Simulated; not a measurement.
# P₃H (triplet): correlated methods under varied settings at a displaced geometry (v2)

What do other methods and options give for P₃H (triplet) at this geometry, and how long do they take?

Computed with an electronic-structure code, Gaussian basis. Level: the settings change from run to run.

24 further runs of the same task are left out: 2 for a known fault of the program, 8 that didn't finish, 14 set aside as unsound or not needed. Runs told in other sessions of the task aren't counted.

## (1) The geometry

The geometry is a PBE0/def2-TZVP stationary point (not a proven minimum) with its atoms shifted at random (size 0.100 Å).

4 atoms, charge 0, spin multiplicity 3.

Atoms are counted from 1 here; the program's logs count them from 0.

Bond lengths: P1–P2 2.056 Å, P2–P3 2.132 Å, P3–H4 1.379 Å. Angles: P1–P2–P3 99.6°, P2–P3–H4 93.7°.

## (2) CASCI(14,8)/6-31G

Input file in.yaml:

```yaml
crystal:
  periodic: [false, false, false]
  atoms:
    - {symbol: P, position_ang: [0.083526, -0.414666, 1.619550]}
    - {symbol: P, position_ang: [-0.081348, 0.892052, 0.040803]}
    - {symbol: P, position_ang: [-0.004728, -0.493454, -1.577808]}
    - {symbol: H, position_ang: [0.078381, 0.493784, -2.536576]}
basis:
  gaussian: {orbitals: 6-31G}
magnetization: {spin_polarized: false, initial_magnetization: 2}
hamiltonian: {pseudopotentials: {relativity: none}}
correlation: {active_space: {window: {electrons: 14, orbitals: 8}, fixed_orbitals: true}}
```

Launch:

```sh
dft run in.yaml --threads 1 --pin off --events-out ev --progress --plain --max-ram 2393MiB
```

The log of the run:

```text
Functional definition: HF
  name "HF"
  cite "Fock, Z. Phys. 61, 126 (1930) doi:10.1007/BF01340294"
  parent pbe
  exchange = exact_x
  correlation = 0
452 factors; integrals over basis functions are off by at most 2.3e-4 eV
mean field evaluation 1: about -27824.8512 eV, gradient 9.2e0 eV
mean field evaluation 2: about -27824.8585 eV, gradient 9.2e0 eV
mean field evaluation 4: about -27825.5992 eV, gradient 2.1e0 eV
mean field evaluation 8: about -27825.6783 eV, gradient 3.5e-1 eV
mean field evaluation 16: about -27825.7157 eV, gradient 4.2e-6 eV
mean field evaluation 32: about -27825.0826 eV, gradient 4.7e0 eV
mean field -27825.71569197 eV, -1022.5761907323 hartree, gradient 2.8e-6 eV, S^2 2.000000; 4 other end points of the search recorded, 0 dependent functions left out
reference -27825.71569197 eV, -1022.5761907323 hartree; 24, 22 occupied and 17, 19 virtual orbitals, 452 factors
state -27825.74067873 eV, -1022.5771089788 hartree
Total energy: -27825.74067873 eV, -1022.5771089788 hartree
```

Wall time 0.93 s (1 thread of Arm Neoverse V1, shared host).

From the report: 64 determinants; active occupations 2.00, 2.00, 2.00, 2.00, 2.00, 2.00, 1.00, 1.00.

## (3) MP2 on ROHF/STO-3G

Changes to in.yaml since step 2:

```diff
@@ -8,5 +8,6 @@
 basis:
-  gaussian: {orbitals: 6-31G}
+  gaussian: {orbitals: STO-3G}
 magnetization: {spin_polarized: false, initial_magnetization: 2}
-hamiltonian: {pseudopotentials: {relativity: none}}
-correlation: {active_space: {window: {electrons: 14, orbitals: 8}, fixed_orbitals: true}}
+correlation: {method: mp2, electrons: outside_noble_gas}
+scf: {lower_state_search: full}
+output: {forces: true}
```

The command is unchanged.

The log of the run (excerpt; [...] marks lines left out):

```text
Functional definition: HF
  name "HF"
  cite "Fock, Z. Phys. 61, 126 (1930) doi:10.1007/BF01340294"
  parent pbe
[...]
300 factors; integrals over basis functions are off by at most 2.3e-5 eV
[...]
mean field -27516.90137012 eV, -1011.2274737263 hartree, gradient 6.7e-6 eV, S^2 2.000000; 10 other end points of the search recorded, 0 dependent functions left out
unrestricted determinant -27518.52062818 eV, -1011.2869803623 hartree, S^2 2.6829
15 core orbitals not correlated: weight in the atoms' cores, before any rotation towards them, 1.000 or more for the frozen orbitals, at most 0.000 for the correlated occupied ones
reference -27516.90137012 eV, -1011.2274737263 hartree; 9, 7 occupied and 4, 6 virtual orbitals, 300 factors
second order -3.13192585 eV of doubles, -0.09530242 eV of singles
[...]
Total energy: -27520.12859839 eV, -1011.3460721775 hartree
Atom 0 at     0.083526    -0.414666     1.619550 Å, force    -0.072107     0.350625    -0.404124 eV/Å
Atom 1 at    -0.081348     0.892052     0.040803 Å, force     0.054064     0.070352     0.887975 eV/Å
Atom 2 at    -0.004728    -0.493454    -1.577808 Å, force     0.004645    -1.105600     0.144077 eV/Å
Atom 3 at     0.078381     0.493784    -2.536576 Å, force     0.013398     0.684624    -0.627928 eV/Å
Dipole moment:     0.005964     0.027878    -0.013710 e Å
```

Wall time 1.3 s (1 thread of Arm Neoverse V1, shared host).

## (4) HF (ROHF)/6-31G

Changes to in.yaml since step 3:

```diff
@@ -8,6 +8,6 @@
 basis:
-  gaussian: {orbitals: STO-3G}
+  gaussian: {orbitals: 6-31G}
 magnetization: {spin_polarized: false, initial_magnetization: 2}
-correlation: {method: mp2, electrons: outside_noble_gas}
+hamiltonian: {xc: hf}
 scf: {lower_state_search: full}
-output: {forces: true}
+output: {forces: true, orbitals: {seedname: orbitals}}
```

Launched as before.

The log of the run (excerpt; [...] marks lines left out):

```text
Functional definition: HF
  name "HF"
  cite "Fock, Z. Phys. 61, 126 (1930) doi:10.1007/BF01340294"
  parent pbe
[...]
452 factors; integrals over basis functions are off by at most 2.3e-4 eV
[...]
mean field -27825.71569197 eV, -1022.5761907323 hartree, gradient 1.9e-5 eV, S^2 2.000000; 7 other end points of the search recorded, 0 dependent functions left out
[...]
reference -27825.71569197 eV, -1022.5761907323 hartree; 24, 22 occupied and 17, 19 virtual orbitals, 452 factors
Total energy: -27825.71569197 eV, -1022.5761907323 hartree
Atom 0 at     0.083526    -0.414666     1.619550 Å, force     0.040693    -0.392607     1.080866 eV/Å
Atom 1 at    -0.081348     0.892052     0.040803 Å, force    -0.116060     1.755381     1.388117 eV/Å
Atom 2 at    -0.004728    -0.493454    -1.577808 Å, force     0.029205    -2.050120    -1.373570 eV/Å
Atom 3 at     0.078381     0.493784    -2.536576 Å, force     0.046162     0.687346    -1.095414 eV/Å
Dipole moment:     0.020947     0.027109    -0.150829 e Å
```

Wall time 2.5 s (1 thread of Arm Neoverse V1, shared host).

## (5) MP2 on ROHF/cc-pVDZ

Changes to in.yaml since step 4:

```diff
@@ -8,6 +8,4 @@
 basis:
-  gaussian: {orbitals: 6-31G}
+  gaussian: {orbitals: cc-pVDZ}
 magnetization: {spin_polarized: false, initial_magnetization: 2}
-hamiltonian: {xc: hf}
-scf: {lower_state_search: full}
-output: {forces: true, orbitals: {seedname: orbitals}}
+correlation: {method: mp2, electrons: outside_noble_gas}
```

Launched as before.

The log of the run:

```text
Functional definition: HF
  name "HF"
  cite "Fock, Z. Phys. 61, 126 (1930) doi:10.1007/BF01340294"
  parent pbe
  exchange = exact_x
  correlation = 0
623 factors; integrals over basis functions are off by at most 1.1e-3 eV
mean field evaluation 1: about -27829.2626 eV, gradient 9.3e0 eV
mean field evaluation 2: about -27829.3005 eV, gradient 9.4e0 eV
mean field evaluation 4: about -27830.1517 eV, gradient 2.3e0 eV
mean field evaluation 8: about -27830.2129 eV, gradient 5.1e-1 eV
mean field evaluation 16: about -27830.2650 eV, gradient 1.6e-3 eV
mean field evaluation 32: about -27830.0351 eV, gradient 4.0e0 eV
mean field -27830.26497953 eV, -1022.7433739667 hartree, gradient 1.7e-6 eV, S^2 2.000000; 4 other end points of the search recorded, 0 dependent functions left out
15 core orbitals not correlated: weight in the atoms' cores, before any rotation towards them, 1.000 or more for the frozen orbitals, at most 0.000 for the correlated occupied ones
reference -27830.26497953 eV, -1022.7433739667 hartree; 9, 7 occupied and 35, 37 virtual orbitals, 623 factors
second order -8.58009186 eV of doubles, -0.18240725 eV of singles
Total energy: -27839.02747864 eV, -1023.0653898696 hartree
```

It took 2.1 s on 1 thread of Arm Neoverse V1, shared host.

## (6) CCSD on ROHF/6-31G

Changes to in.yaml since step 5:

```diff
@@ -8,4 +8,4 @@
 basis:
-  gaussian: {orbitals: cc-pVDZ}
+  gaussian: {orbitals: 6-31G}
 magnetization: {spin_polarized: false, initial_magnetization: 2}
-correlation: {method: mp2, electrons: outside_noble_gas}
+correlation: {method: ccsd, electrons: outside_noble_gas}
```

Same command.

The log of the run (excerpt; [...] marks lines left out):

```text
Functional definition: HF
  name "HF"
  cite "Fock, Z. Phys. 61, 126 (1930) doi:10.1007/BF01340294"
  parent pbe
[...]
452 factors; integrals over basis functions are off by at most 2.3e-4 eV
[...]
mean field -27825.71569197 eV, -1022.5761907323 hartree, gradient 2.8e-6 eV, S^2 2.000000; 9 other end points of the search recorded, 0 dependent functions left out
determinant -27825.71569197 eV, -1022.5761907323 hartree, with singles and doubles -27830.83205815 eV, -1022.7642137215 hartree
determinant -27825.68272852 eV, -1022.5749793478 hartree, with singles and doubles -27830.82528946 eV, -1022.7639649769 hartree
determinant -27825.63258057 eV, -1022.5731364448 hartree, with singles and doubles -27830.83732577 eV, -1022.7644073028 hartree
determinant -27823.96841951 eV, -1022.5119796540 hartree, with singles and doubles -27828.74720407 eV, -1022.6875967473 hartree
[...]
determinant -27822.40421411 eV, -1022.4544961656 hartree, with singles and doubles -27827.86989958 eV, -1022.6553564019 hartree
determinant -27825.71569197 eV, -1022.5761907323 hartree, with singles and doubles -27830.84116839 eV, -1022.7645485165 hartree
determinant -27825.68272852 eV, -1022.5749793478 hartree, with singles and doubles -27830.83505959 eV, -1022.7643240226 hartree
determinant -27825.63258057 eV, -1022.5731364448 hartree, with singles and doubles -27830.83873722 eV, -1022.7644591729 hartree
15 core orbitals not correlated: weight in the atoms' cores, before any rotation towards them, 1.000 or more for the frozen orbitals, at most 0.000 for the correlated occupied ones
reference -27825.63258057 eV, -1022.5731364448 hartree; 9, 7 occupied and 17, 19 virtual orbitals, 452 factors
second order -4.30759344 eV of doubles, -0.21249895 eV of singles
cycle   1  -5.20615805 eV  change   -1.4e-6 eV  update   5.1e-6
Total energy: -27830.83873861 eV, -1022.7644592241 hartree
```

It took 5.5 s on 1 thread of Arm Neoverse V1, shared host.

From the report: correlation -5.2062 eV; T1 0.040; largest double amplitude 0.12.

## (7) CCSD on UHF/6-31G*

Changes to in.yaml since step 6:

```diff
@@ -8,4 +8,7 @@
 basis:
-  gaussian: {orbitals: 6-31G}
-magnetization: {spin_polarized: false, initial_magnetization: 2}
-correlation: {method: ccsd, electrons: outside_noble_gas}
+  gaussian: {orbitals: "6-31G*"}
+magnetization: {spin_polarized: true, initial_magnetization: 2}
+correlation: {method: ccsd, electrons: outside_noble_gas, diis_vectors: 2}
+accuracy: high
+scf: {lower_state_search: off}
+output: {forces: true}
```

Launched as before.

The log of the run (excerpt; [...] marks lines left out):

```text
Functional definition: HF
  name "HF"
  cite "Fock, Z. Phys. 61, 126 (1930) doi:10.1007/BF01340294"
  parent pbe
[...]
1115 factors; integrals over basis functions are off by at most 4.0e-9 eV
[...]
mean field -27829.52137274 eV, -1022.7160469211 hartree, gradient 2.2e-8 eV, S^2 2.478506; 0 other end points of the search recorded, 0 dependent functions left out
15 core orbitals not correlated: weight in the atoms' cores, before any rotation towards them, 1.000 or more for the frozen orbitals, at most 0.000 for the correlated occupied ones
reference -27829.52137274 eV, -1022.7160469211 hartree; 9, 7 occupied and 35, 37 virtual orbitals, 1115 factors
second order -6.88894030 eV of doubles, -0.00000000 eV of singles
cycle   1  -7.73013911 eV  change   -8.4e-1 eV  update   1.1e-1
[...]
cycle  36  -8.36159604 eV  change  -5.3e-10 eV  update  9.7e-10
[...]
Total energy: -27837.88296878 eV, -1023.0233299080 hartree
Atom 0 at     0.083526    -0.414666     1.619550 Å, force    -0.016718    -0.278940     0.541146 eV/Å
Atom 1 at    -0.081348     0.892052     0.040803 Å, force     0.027286     0.250032    -0.338934 eV/Å
Atom 2 at    -0.004728    -0.493454    -1.577808 Å, force    -0.000735    -0.820051     0.683248 eV/Å
Atom 3 at     0.078381     0.493784    -2.536576 Å, force    -0.009832     0.848959    -0.885460 eV/Å
Dipole moment:     0.002521     0.053922    -0.155355 e Å
Checks for a lower state left out: starts, cluster_reference, orbital_swaps, neighbouring_geometries, increment
```

Run time: 25 s. Hardware: 1 thread of Arm Neoverse V1, shared host; peak memory 0.29 GiB.

From the report: ⟨S²⟩ of the determinant 2.479 (pure triplet: 2.00); correlation -8.3616 eV; T1 0.046; largest double amplitude 0.11.

## (8) BCCD on ROHF/cc-pVDZ

Input file in.yaml:

```yaml
crystal:
  periodic: [false, false, false]
  atoms:
    - {symbol: P, position_ang: [0.083526, -0.414666, 1.619550]}
    - {symbol: P, position_ang: [-0.081348, 0.892052, 0.040803]}
    - {symbol: P, position_ang: [-0.004728, -0.493454, -1.577808]}
    - {symbol: H, position_ang: [0.078381, 0.493784, -2.536576]}
basis:
  gaussian: {orbitals: cc-pVDZ}
magnetization: {spin_polarized: false, initial_magnetization: 2}
correlation: {method: bccd, electrons: outside_noble_gas}
scf: {omitted_lower_state_checks: [cluster_reference]}
output: {forces: true}
```

Same command.

The log of the run (excerpt; [...] marks lines left out):

```text
Functional definition: HF
  name "HF"
  cite "Fock, Z. Phys. 61, 126 (1930) doi:10.1007/BF01340294"
  parent pbe
[...]
623 factors; integrals over basis functions are off by at most 1.1e-3 eV
[...]
mean field -27830.26497953 eV, -1022.7433739667 hartree, gradient 1.7e-6 eV, S^2 2.000000; 4 other end points of the search recorded, 0 dependent functions left out
15 core orbitals not correlated: weight in the atoms' cores, before any rotation towards them, 1.000 or more for the frozen orbitals, at most 0.000 for the correlated occupied ones
reference -27830.26497953 eV, -1022.7433739667 hartree; 9, 7 occupied and 35, 37 virtual orbitals, 623 factors
second order -8.58009186 eV of doubles, -0.18240725 eV of singles
cycle   1  -9.50162342 eV  change   -7.3e-1 eV  update   1.1e-1
[...]
cycle  22  -10.00941572 eV  change    5.3e-8 eV  update   4.8e-7
[...]
Total energy: -27840.27439526 eV, -1023.1112132099 hartree
Atom 0 at     0.083526    -0.414666     1.619550 Å, force     0.012486    -0.528477     0.752877 eV/Å
Atom 1 at    -0.081348     0.892052     0.040803 Å, force    -0.016119     0.756947    -0.374498 eV/Å
Atom 2 at    -0.004728    -0.493454    -1.577808 Å, force     0.005458    -1.208950     0.578869 eV/Å
Atom 3 at     0.078381     0.493784    -2.536576 Å, force    -0.001825     0.980480    -0.957247 eV/Å
Dipole moment:     0.002025     0.049179    -0.124682 e Å
Checks for a lower state left out: cluster_reference
```

Wall time 13 s (1 thread of Arm Neoverse V1, shared host); peak memory 0.26 GiB.

From the report: correlation -10.0094 eV; largest double amplitude 0.11.

## (9) MP2 on UHF/cc-pVDZ

Changes to in.yaml since step 8:

```diff
@@ -9,5 +9,3 @@
   gaussian: {orbitals: cc-pVDZ}
-magnetization: {spin_polarized: false, initial_magnetization: 2}
-correlation: {method: bccd, electrons: outside_noble_gas}
-scf: {omitted_lower_state_checks: [cluster_reference]}
-output: {forces: true}
+magnetization: {spin_polarized: true, initial_magnetization: 2}
+correlation: {method: mp2, electrons: outside_noble_gas}
```

Launched as before.

The log of the run:

```text
Functional definition: HF
  name "HF"
  cite "Fock, Z. Phys. 61, 126 (1930) doi:10.1007/BF01340294"
  parent pbe
  exchange = exact_x
  correlation = 0
623 factors; integrals over basis functions are off by at most 1.1e-3 eV
mean field evaluation 1: about -27829.2759 eV, gradient 8.2e0 eV
mean field evaluation 2: about -27829.3150 eV, gradient 8.2e0 eV
mean field evaluation 4: about -27830.7282 eV, gradient 2.9e0 eV
mean field evaluation 8: about -27831.1667 eV, gradient 3.4e-1 eV
mean field evaluation 16: about -27825.8194 eV, gradient 1.5e1 eV
mean field -27831.17130196 eV, -1022.7766807016 hartree, gradient 2.5e-6 eV, S^2 2.460226; 1 other end points of the search recorded, 0 dependent functions left out
15 core orbitals not correlated: weight in the atoms' cores, before any rotation towards them, 1.000 or more for the frozen orbitals, at most 0.000 for the correlated occupied ones
reference -27831.17130196 eV, -1022.7766807016 hartree; 9, 7 occupied and 35, 37 virtual orbitals, 623 factors
second order -7.65314207 eV of doubles, -0.00000000 eV of singles
Total energy: -27838.82444404 eV, -1023.0579284853 hartree
```

Wall time 1.2 s (1 thread of Arm Neoverse V1, shared host).

From the report: ⟨S²⟩ of the determinant 2.460 (pure triplet: 2.00).

## (10) CCSDT(Q) on ROHF/6-31G

Changes to in.yaml since step 9:

```diff
@@ -8,4 +8,5 @@
 basis:
-  gaussian: {orbitals: cc-pVDZ}
-magnetization: {spin_polarized: true, initial_magnetization: 2}
-correlation: {method: mp2, electrons: outside_noble_gas}
+  gaussian: {orbitals: 6-31G}
+magnetization: {spin_polarized: false, initial_magnetization: 2}
+hamiltonian: {pseudopotentials: {relativity: scalar}}
+correlation: {method: ccsdt_q, electrons: outside_noble_gas}
```

Launched as before.

The log of the run (excerpt; [...] marks lines left out):

```text
Functional definition: HF
  name "HF"
  cite "Fock, Z. Phys. 61, 126 (1930) doi:10.1007/BF01340294"
  parent pbe
[...]
836 factors; integrals over basis functions are off by at most 9.8e-8 eV
[...]
mean field -27885.51959858 eV, -1024.7739437636 hartree, gradient 5.5e-6 eV, S^2 2.000000; 9 other end points of the search recorded, 0 dependent functions left out
[...]
determinant -27885.51959858 eV, -1024.7739437636 hartree, with singles and doubles -27890.63855960 eV, -1024.9620621115 hartree
determinant -27885.48706768 eV, -1024.7727482753 hartree, with singles and doubles -27890.63169365 eV, -1024.9618097926 hartree
determinant -27885.43577676 eV, -1024.7708633687 hartree, with singles and doubles -27890.64389800 eV, -1024.9622582942 hartree
determinant -27883.77206684 eV, -1024.7097231569 hartree, with singles and doubles -27888.54873610 eV, -1024.8852625145 hartree
[...]
determinant -27885.51959858 eV, -1024.7739437636 hartree, with singles and doubles -27890.64777988 eV, -1024.9624009507 hartree
determinant -27885.48706768 eV, -1024.7727482753 hartree, with singles and doubles -27890.64161391 eV, -1024.9621743551 hartree
determinant -27885.43577676 eV, -1024.7708633687 hartree, with singles and doubles -27890.64531051 eV, -1024.9623102028 hartree
15 core orbitals not correlated: weight in the atoms' cores, before any rotation towards them, 1.000 or more for the frozen orbitals, at most 0.000 for the correlated occupied ones
reference -27885.43577676 eV, -1024.7708633687 hartree; 9, 7 occupied and 17, 19 virtual orbitals, 836 factors
second order -4.31063123 eV of doubles, -0.21295829 eV of singles
cycle   1  -4.86141175 eV  change   -3.2e-1 eV  update   1.0e-1
[...]
cycle  21  -5.40005404 eV  change   -4.8e-7 eV  update   1.2e-6
perturbative correction -0.02838320 eV, -0.0010430633 hartree
Total energy: -27890.86421400 eV, -1024.9703547576 hartree
Relativity: scalar
```

It took 32 s on 1 thread of Arm Neoverse V1, shared host; peak memory 0.36 GiB.

From the report: correlation -5.4284 eV; T1 0.039; largest double amplitude 0.13.

## (11) The runs in one table

Where basis and cores are those of an earlier RCCSDT(Q)/cc-pVDZ run (-27840.8298 eV), and the records show the same count of frozen orbitals and kind of state, the miss against it is given; a blank cell means that this couldn't be shown.

```csv
level,correlated,functions,energy (eV),from RCCSDT(Q) (meV),time
"CASCI(14,8)/6-31G",,41,-27825.7407,,0.93 s
MP2 on ROHF/STO-3G,outside noble gas,28,-27520.1286,,1.3 s
HF (ROHF)/6-31G,,41,-27825.7157,,2.5 s
MP2 on ROHF/cc-pVDZ,outside noble gas,59,-27839.0275,1802.3,2.1 s
CCSD on ROHF/6-31G,outside noble gas,41,-27830.8387,,5.5 s
CCSD on UHF/6-31G*,outside noble gas,59,-27837.8830,,25 s
BCCD on ROHF/cc-pVDZ,outside noble gas,59,-27840.2744,555.4,13 s
MP2 on UHF/cc-pVDZ,outside noble gas,59,-27838.8244,2005.4,1.2 s
CCSDT(Q) on ROHF/6-31G (relativity set),outside noble gas,41,-27890.8642,,32 s
```

## (12) Outcome

| quantity | value |
| --- | --- |
| runs | 9 |
| quickest | CASCI(14,8)/6-31G, 0.93 s |
| slowest | CCSDT(Q) on ROHF/6-31G (relativity set), 32 s |

What this shows: Total energies in different bases, with other cores or another treatment of relativity can't be set against each other. CCSDT(Q) on ROHF/6-31G (relativity set) took 34 times as long as CASCI(14,8)/6-31G; the jobs differ in more than the method. Among the correlated runs with a miss given, it spans +555 to +2005 meV.
